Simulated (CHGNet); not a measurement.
Antiferromagnetic bcc Cr

These are the machine-learned potential CHGNet 0.3.0 (trained on PBE and PBE+U data) values and carry that method's errors.

Chromium's ground state is antiferromagnetic, but this potential takes no spins as input, and the one-atom cell below can't hold that order.

Cell (relaxed at this level):

```
Cr
1.0
   -1.42905     1.42905     1.42905
    1.42905    -1.42905     1.42905
    1.42905     1.42905    -1.42905
Cr
1
Direct
  0.00000   0.00000   0.00000
```

| Property | Result |
|---|---|
| vacancy formation energy | 1.56 eV |

Measured, for comparison: vacancy formation energy 2 eV (no zero-point or thermal correction, monovacancy, our sources range from 2.00 to 2.27; as tabulated in Nandi et al. (2010), arXiv:0904.3859). Computed (rounded) less measured: vacancy formation energy not scored (sources differ).

A machine-learned potential is trained on density-functional data: it inherits that level's misses and adds fitting errors of its own.

Note: the model's elastic tensor is not positive definite here.
